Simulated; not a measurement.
# C2H3 (doublet): PBE, BLYP, r2SCAN, B97M-V, PBE0, B3LYP, wB97M-V, B2PLYP over vertical spin and charge gaps, def2-QZVPP, part 2 of 3

Gaussian basis; def2-QZVPP, all electrons in the functionals, frozen cores in the correlation of double hybrids and RPA. The steps go on from the part before.

## 15. B97M-V, charge 0, quartet

in.yaml reads:

```yaml
crystal:
  periodic: [false, false, false]
  atoms:
    - {symbol: C, position_ang: [-0.011769, 0.000000, 0.594637]}
    - {symbol: C, position_ang: [-0.025439, 0.000000, -0.833034]}
    - {symbol: H, position_ang: [1.109363, -0.000004, 0.611143]}
    - {symbol: H, position_ang: [-0.332990, 0.912927, 1.114803]}
    - {symbol: H, position_ang: [-0.332996, -0.912924, 1.114803]}
basis:
  gaussian: {orbitals: "def2-QZVPP.json"}
magnetization: {spin_polarized: true, initial_magnetization: 3}
hamiltonian: {xc: {name: B97M-V}}
```

Run with:

```console
$ dft run in.yaml --threads 1 --pin off --events-out ev --progress --plain --max-ram 2393MiB
```

What it wrote, shortened:

```text
Functional definition: B97M-V
  name "B97M-V"
  cite "Mardirossian & Head-Gordon, J. Chem. Phys. 142, 074111 (2015) doi:10.1063/1.4907719"
  cite "Becke, J. Chem. Phys. 107, 8554 (1997) doi:10.1063/1.475007"
  cite "Vydrov & Van Voorhis, J. Chem. Phys. 133, 244103 (2010) doi:10.1063/1.3521275"
  # Of w^i u^j: cxij and so on, Table III.
[...]
  gx(w, u) = cx00 + cx01*u + cx02*u^2 + (cx10 + cx11*u)*w
[...]
  gos(w, u) = cos00 + cos01*u + cos03*u^3 + cos10*w + cos32*w^3*u^2
[...]
      + integral(e_c_pw_mod_opposite_spin*gos(b97_w_opposite, b97_u_opposite)) + vv10(b, c)
532 factors; their error is unknown
[...]
mean field -2116.87443436 eV, -77.7937005937 hartree, gradient 1.4e-5 eV, S^2 3.756087; 0 other end points of the search recorded, 0 dependent functions left out
reference -2116.87449309 eV, -77.7937027520 hartree; 9, 6 occupied and 195, 198 virtual orbitals, 532 factors
Total energy: -2116.87449309 eV, -77.7937027520 hartree
```

It took 11 s on 1 thread of Arm Neoverse V2, shared host; peak memory 0.35 GiB.

From the report: ⟨S²⟩ of the determinant 3.756 (pure quartet: 3.75).

From charge 0, doublet: +1.842 eV.

## 16. B97M-V, charge 1, singlet

Changes to in.yaml since step 15:

```diff
@@ -10,3 +10,4 @@
   gaussian: {orbitals: "def2-QZVPP.json"}
-magnetization: {spin_polarized: true, initial_magnetization: 3}
+total_charge: 1
+magnetization: {spin_polarized: true, initial_magnetization: 0}
 hamiltonian: {xc: {name: B97M-V}}
```

Launched as before.

What it wrote, shortened:

```text
Functional definition: B97M-V
  name "B97M-V"
  cite "Mardirossian & Head-Gordon, J. Chem. Phys. 142, 074111 (2015) doi:10.1063/1.4907719"
  cite "Becke, J. Chem. Phys. 107, 8554 (1997) doi:10.1063/1.475007"
  cite "Vydrov & Van Voorhis, J. Chem. Phys. 133, 244103 (2010) doi:10.1063/1.3521275"
  # Of w^i u^j: cxij and so on, Table III.
[...]
  gx(w, u) = cx00 + cx01*u + cx02*u^2 + (cx10 + cx11*u)*w
[...]
  gos(w, u) = cos00 + cos01*u + cos03*u^3 + cos10*w + cos32*w^3*u^2
[...]
      + integral(e_c_pw_mod_opposite_spin*gos(b97_w_opposite, b97_u_opposite)) + vv10(b, c)
532 factors; their error is unknown
[...]
mean field -2109.99056226 eV, -77.5407229602 hartree, gradient 1.1e-5 eV, S^2 0.000000; 2 other end points of the search recorded, 0 dependent functions left out
reference -2109.99060861 eV, -77.5407246636 hartree; 7, 7 occupied and 197, 197 virtual orbitals, 532 factors
Total energy: -2109.99060861 eV, -77.5407246636 hartree
```

Wall time 24 s (1 thread of Arm Neoverse V2, shared host); peak memory 0.42 GiB.

From the report: ⟨S²⟩ of the determinant 0.000 (pure singlet: 0.00).

From charge 0, doublet: +8.726 eV.

## 17. B97M-V, charge 1, triplet

Changes to in.yaml since step 16:

```diff
@@ -11,3 +11,3 @@
 total_charge: 1
-magnetization: {spin_polarized: true, initial_magnetization: 0}
+magnetization: {spin_polarized: true, initial_magnetization: 2}
 hamiltonian: {xc: {name: B97M-V}}
```

The command is unchanged.

What it wrote, shortened:

```text
Functional definition: B97M-V
  name "B97M-V"
  cite "Mardirossian & Head-Gordon, J. Chem. Phys. 142, 074111 (2015) doi:10.1063/1.4907719"
  cite "Becke, J. Chem. Phys. 107, 8554 (1997) doi:10.1063/1.475007"
  cite "Vydrov & Van Voorhis, J. Chem. Phys. 133, 244103 (2010) doi:10.1063/1.3521275"
  # Of w^i u^j: cxij and so on, Table III.
[...]
  gx(w, u) = cx00 + cx01*u + cx02*u^2 + (cx10 + cx11*u)*w
[...]
  gos(w, u) = cos00 + cos01*u + cos03*u^3 + cos10*w + cos32*w^3*u^2
[...]
      + integral(e_c_pw_mod_opposite_spin*gos(b97_w_opposite, b97_u_opposite)) + vv10(b, c)
532 factors; their error is unknown
[...]
mean field -2108.17506112 eV, -77.4740045238 hartree, gradient 1.4e-5 eV, S^2 2.011131; 4 other end points of the search recorded, 0 dependent functions left out
reference -2108.17511460 eV, -77.4740064890 hartree; 8, 6 occupied and 196, 198 virtual orbitals, 532 factors
Total energy: -2108.17511460 eV, -77.4740064890 hartree
```

Wall time 23 s (1 thread of Arm Neoverse V2, shared host); peak memory 0.38 GiB.

From the report: ⟨S²⟩ of the determinant 2.011 (pure triplet: 2.00).

From charge 0, doublet: +10.541 eV.

## 18. PBE0, charge 0, doublet

Changes to in.yaml since step 17:

```diff
@@ -10,4 +10,4 @@
   gaussian: {orbitals: "def2-QZVPP.json"}
-total_charge: 1
-magnetization: {spin_polarized: true, initial_magnetization: 2}
-hamiltonian: {xc: {name: B97M-V}}
+magnetization: {spin_polarized: true, initial_magnetization: 1}
+hamiltonian: {xc: {name: PBE0}}
+output: {orbitals: {seedname: orbitals}}
```

Same command.

What it wrote, shortened:

```text
Functional definition: PBE0
  name "PBE0"
  cite "Adamo & Barone, J. Chem. Phys. 110, 6158 (1999) doi:10.1063/1.478522"
  cite "Perdew, Burke & Ernzerhof, Phys. Rev. Lett. 77, 3865 (1996) doi:10.1103/PhysRevLett.77.3865"
  parent pbe
[...]
532 factors; their error is unknown
[...]
mean field -2115.84818638 eV, -77.7559866761 hartree, gradient 3.1e-5 eV, S^2 0.756185; 3 other end points of the search recorded, 0 dependent functions left out
reference -2115.84821450 eV, -77.7559877095 hartree; 8, 7 occupied and 196, 197 virtual orbitals, 532 factors
Total energy: -2115.84821450 eV, -77.7559877095 hartree
```

It took 6.5 s on 1 thread of Arm Neoverse V2, shared host; peak memory 0.28 GiB.

From the report: ⟨S²⟩ of the determinant 0.756 (pure doublet: 0.75).

## 19. PBE0, charge 0, quartet

Changes to in.yaml since step 18:

```diff
@@ -10,3 +10,3 @@
   gaussian: {orbitals: "def2-QZVPP.json"}
-magnetization: {spin_polarized: true, initial_magnetization: 1}
+magnetization: {spin_polarized: true, initial_magnetization: 3}
 hamiltonian: {xc: {name: PBE0}}
```

Launched as before.

What it wrote, shortened:

```text
Functional definition: PBE0
  name "PBE0"
  cite "Adamo & Barone, J. Chem. Phys. 110, 6158 (1999) doi:10.1063/1.478522"
  cite "Perdew, Burke & Ernzerhof, Phys. Rev. Lett. 77, 3865 (1996) doi:10.1103/PhysRevLett.77.3865"
  parent pbe
[...]
532 factors; their error is unknown
[...]
mean field -2114.21608629 eV, -77.6960081040 hartree, gradient 2.1e-5 eV, S^2 3.754516; 0 other end points of the search recorded, 0 dependent functions left out
reference -2114.21611749 eV, -77.6960092507 hartree; 9, 6 occupied and 195, 198 virtual orbitals, 532 factors
Total energy: -2114.21611749 eV, -77.6960092507 hartree
```

Run time: 3.4 s. Hardware: 1 thread of Arm Neoverse V2, shared host; peak memory 0.28 GiB.

From the report: ⟨S²⟩ of the determinant 3.755 (pure quartet: 3.75).

From charge 0, doublet: +1.632 eV.

## 20. PBE0, charge 1, singlet

Changes to in.yaml since step 19:

```diff
@@ -10,3 +10,4 @@
   gaussian: {orbitals: "def2-QZVPP.json"}
-magnetization: {spin_polarized: true, initial_magnetization: 3}
+total_charge: 1
+magnetization: {spin_polarized: true, initial_magnetization: 0}
 hamiltonian: {xc: {name: PBE0}}
```

The command is unchanged.

What it wrote, shortened:

```text
Functional definition: PBE0
  name "PBE0"
  cite "Adamo & Barone, J. Chem. Phys. 110, 6158 (1999) doi:10.1063/1.478522"
  cite "Perdew, Burke & Ernzerhof, Phys. Rev. Lett. 77, 3865 (1996) doi:10.1103/PhysRevLett.77.3865"
  parent pbe
[...]
532 factors; their error is unknown
[...]
mean field -2107.01201626 eV, -77.4312634135 hartree, gradient 5.2e-6 eV, S^2 0.000000; 2 other end points of the search recorded, 0 dependent functions left out
reference -2107.01204012 eV, -77.4312642904 hartree; 7, 7 occupied and 197, 197 virtual orbitals, 532 factors
Total energy: -2107.01204012 eV, -77.4312642904 hartree
```

It took 8 s on 1 thread of Arm Neoverse V2, shared host; peak memory 0.37 GiB.

From the report: ⟨S²⟩ of the determinant 0.000 (pure singlet: 0.00).

From charge 0, doublet: +8.836 eV.

## 21. PBE0, charge 1, triplet

Changes to in.yaml since step 20:

```diff
@@ -11,3 +11,3 @@
 total_charge: 1
-magnetization: {spin_polarized: true, initial_magnetization: 0}
+magnetization: {spin_polarized: true, initial_magnetization: 2}
 hamiltonian: {xc: {name: PBE0}}
```

Launched as before.

What it wrote, shortened:

```text
Functional definition: PBE0
  name "PBE0"
  cite "Adamo & Barone, J. Chem. Phys. 110, 6158 (1999) doi:10.1063/1.478522"
  cite "Perdew, Burke & Ernzerhof, Phys. Rev. Lett. 77, 3865 (1996) doi:10.1103/PhysRevLett.77.3865"
  parent pbe
[...]
532 factors; their error is unknown
[...]
mean field -2105.43600633 eV, -77.3733461170 hartree, gradient 1.1e-5 eV, S^2 2.009120; 1 other end points of the search recorded, 0 dependent functions left out
reference -2105.43603409 eV, -77.3733471369 hartree; 8, 6 occupied and 196, 198 virtual orbitals, 532 factors
Total energy: -2105.43603409 eV, -77.3733471369 hartree
```

Wall time 5.5 s (1 thread of Arm Neoverse V2, shared host); peak memory 0.29 GiB.

From the report: ⟨S²⟩ of the determinant 2.009 (pure triplet: 2.00).

From charge 0, doublet: +10.412 eV.

## 22. B3LYP, charge 0, doublet

Changes to in.yaml since step 21:

```diff
@@ -10,5 +10,3 @@
   gaussian: {orbitals: "def2-QZVPP.json"}
-total_charge: 1
-magnetization: {spin_polarized: true, initial_magnetization: 2}
-hamiltonian: {xc: {name: PBE0}}
-output: {orbitals: {seedname: orbitals}}
+magnetization: {spin_polarized: true, initial_magnetization: 1}
+hamiltonian: {xc: {name: B3LYP}}
```

The command is unchanged.

What it wrote, shortened:

```text
Functional definition: B3LYP
  name "B3LYP"
  cite "Stephens, Devlin, Chabalowski & Frisch, J. Phys. Chem. 98, 11623 (1994) doi:10.1021/j100096a001"
  cite "Becke, Phys. Rev. A 38, 3098 (1988) doi:10.1103/PhysRevA.38.3098"
  cite "Lee, Yang & Parr, Phys. Rev. B 37, 785 (1988) doi:10.1103/PhysRevB.37.785"
  cite "Vosko, Wilk & Nusair, Can. J. Phys. 58, 1200 (1980) doi:10.1139/p80-159"
[...]
532 factors; their error is unknown
[...]
mean field -2118.82544118 eV, -77.8653987717 hartree, gradient 1.5e-5 eV, S^2 0.754582; 3 other end points of the search recorded, 0 dependent functions left out
reference -2118.82565034 eV, -77.8654064583 hartree; 8, 7 occupied and 196, 197 virtual orbitals, 532 factors
Total energy: -2118.82565034 eV, -77.8654064583 hartree
```

It took 6.5 s on 1 thread of Arm Neoverse V2, shared host; peak memory 0.28 GiB.

From the report: ⟨S²⟩ of the determinant 0.755 (pure doublet: 0.75).

## 23. B3LYP, charge 0, quartet

Changes to in.yaml since step 22:

```diff
@@ -10,3 +10,3 @@
   gaussian: {orbitals: "def2-QZVPP.json"}
-magnetization: {spin_polarized: true, initial_magnetization: 1}
+magnetization: {spin_polarized: true, initial_magnetization: 3}
 hamiltonian: {xc: {name: B3LYP}}
```

Same command.

What it wrote, shortened:

```text
Functional definition: B3LYP
  name "B3LYP"
  cite "Stephens, Devlin, Chabalowski & Frisch, J. Phys. Chem. 98, 11623 (1994) doi:10.1021/j100096a001"
  cite "Becke, Phys. Rev. A 38, 3098 (1988) doi:10.1103/PhysRevA.38.3098"
  cite "Lee, Yang & Parr, Phys. Rev. B 37, 785 (1988) doi:10.1103/PhysRevB.37.785"
  cite "Vosko, Wilk & Nusair, Can. J. Phys. 58, 1200 (1980) doi:10.1139/p80-159"
[...]
532 factors; their error is unknown
[...]
mean field -2116.86569395 eV, -77.7933793894 hartree, gradient 2.0e-5 eV, S^2 3.754216; 0 other end points of the search recorded, 0 dependent functions left out
reference -2116.86591039 eV, -77.7933873437 hartree; 9, 6 occupied and 195, 198 virtual orbitals, 532 factors
Total energy: -2116.86591039 eV, -77.7933873437 hartree
```

Wall time 3.5 s (1 thread of Arm Neoverse V2, shared host); peak memory 0.28 GiB.

From the report: ⟨S²⟩ of the determinant 3.754 (pure quartet: 3.75).

From charge 0, doublet: +1.960 eV.

## 24. B3LYP, charge 1, singlet

Changes to in.yaml since step 23:

```diff
@@ -10,3 +10,4 @@
   gaussian: {orbitals: "def2-QZVPP.json"}
-magnetization: {spin_polarized: true, initial_magnetization: 3}
+total_charge: 1
+magnetization: {spin_polarized: true, initial_magnetization: 0}
 hamiltonian: {xc: {name: B3LYP}}
```

Launched as before.

What it wrote, shortened:

```text
Functional definition: B3LYP
  name "B3LYP"
  cite "Stephens, Devlin, Chabalowski & Frisch, J. Phys. Chem. 98, 11623 (1994) doi:10.1021/j100096a001"
  cite "Becke, Phys. Rev. A 38, 3098 (1988) doi:10.1103/PhysRevA.38.3098"
  cite "Lee, Yang & Parr, Phys. Rev. B 37, 785 (1988) doi:10.1103/PhysRevB.37.785"
  cite "Vosko, Wilk & Nusair, Can. J. Phys. 58, 1200 (1980) doi:10.1139/p80-159"
[...]
532 factors; their error is unknown
[...]
mean field -2109.97590218 eV, -77.5401842122 hartree, gradient 2.1e-5 eV, S^2 0.000000; 2 other end points of the search recorded, 0 dependent functions left out
reference -2109.97609170 eV, -77.5401911767 hartree; 7, 7 occupied and 197, 197 virtual orbitals, 532 factors
Total energy: -2109.97609170 eV, -77.5401911767 hartree
```

Wall time 8.5 s (1 thread of Arm Neoverse V2, shared host); peak memory 0.37 GiB.

From the report: ⟨S²⟩ of the determinant 0.000 (pure singlet: 0.00).

From charge 0, doublet: +8.850 eV.

## 25. B3LYP, charge 1, triplet

Changes to in.yaml since step 24:

```diff
@@ -11,3 +11,3 @@
 total_charge: 1
-magnetization: {spin_polarized: true, initial_magnetization: 0}
+magnetization: {spin_polarized: true, initial_magnetization: 2}
 hamiltonian: {xc: {name: B3LYP}}
```

Launched as before.

What it wrote, shortened:

```text
Functional definition: B3LYP
  name "B3LYP"
  cite "Stephens, Devlin, Chabalowski & Frisch, J. Phys. Chem. 98, 11623 (1994) doi:10.1021/j100096a001"
  cite "Becke, Phys. Rev. A 38, 3098 (1988) doi:10.1103/PhysRevA.38.3098"
  cite "Lee, Yang & Parr, Phys. Rev. B 37, 785 (1988) doi:10.1103/PhysRevB.37.785"
  cite "Vosko, Wilk & Nusair, Can. J. Phys. 58, 1200 (1980) doi:10.1139/p80-159"
[...]
532 factors; their error is unknown
[...]
mean field -2108.20550562 eV, -77.4751233386 hartree, gradient 1.4e-5 eV, S^2 2.006460; 1 other end points of the search recorded, 0 dependent functions left out
reference -2108.20570123 eV, -77.4751305272 hartree; 8, 6 occupied and 196, 198 virtual orbitals, 532 factors
Total energy: -2108.20570123 eV, -77.4751305272 hartree
```

Wall time 6 s (1 thread of Arm Neoverse V2, shared host); peak memory 0.29 GiB.

From the report: ⟨S²⟩ of the determinant 2.006 (pure triplet: 2.00).

From charge 0, doublet: +10.620 eV.

## 26. wB97M-V, charge 0, doublet

Changes to in.yaml since step 25:

```diff
@@ -10,4 +10,4 @@
   gaussian: {orbitals: "def2-QZVPP.json"}
-total_charge: 1
-magnetization: {spin_polarized: true, initial_magnetization: 2}
-hamiltonian: {xc: {name: B3LYP}}
+magnetization: {spin_polarized: true, initial_magnetization: 1}
+hamiltonian: {xc: {name: wB97M-V}}
+output: {orbitals: {seedname: orbitals}}
```

Same command.

What it wrote, shortened:

```text
Functional definition: wB97M-V
  name "wB97M-V"
  cite "Mardirossian & Head-Gordon, J. Chem. Phys. 144, 214110 (2016) doi:10.1063/1.4952647"
  cite "Becke, J. Chem. Phys. 107, 8554 (1997) doi:10.1063/1.475007"
  cite "Vydrov & Van Voorhis, J. Chem. Phys. 133, 244103 (2010) doi:10.1063/1.3521275"
  # Of w^i u^j: cxij and so on, Table III.
[...]
  gx(w, u) = 1 - cx + cx01*u + cx10*w
[...]
      + integral(e_c_pw_mod_opposite_spin*gos(b97_w_opposite, b97_u_opposite)) + vv10(b, c)
532 factors; their error is unknown
156 factors; integrals over basis functions are off by at most 1.4e-5 eV
[...]
mean field -2117.44986987 eV, -77.8148474588 hartree, gradient 3.4e-5 eV, S^2 0.753213; 1 other end points of the search recorded, 0 dependent functions left out
reference -2117.44991319 eV, -77.8148490508 hartree; 8, 7 occupied and 196, 197 virtual orbitals, 532 factors
Total energy: -2117.44991319 eV, -77.8148490508 hartree
```

Run time: 26 s. Hardware: 1 thread of Arm Neoverse V2, shared host; peak memory 0.5 GiB.

From the report: ⟨S²⟩ of the determinant 0.753 (pure doublet: 0.75).

[end of part 2 of 3]
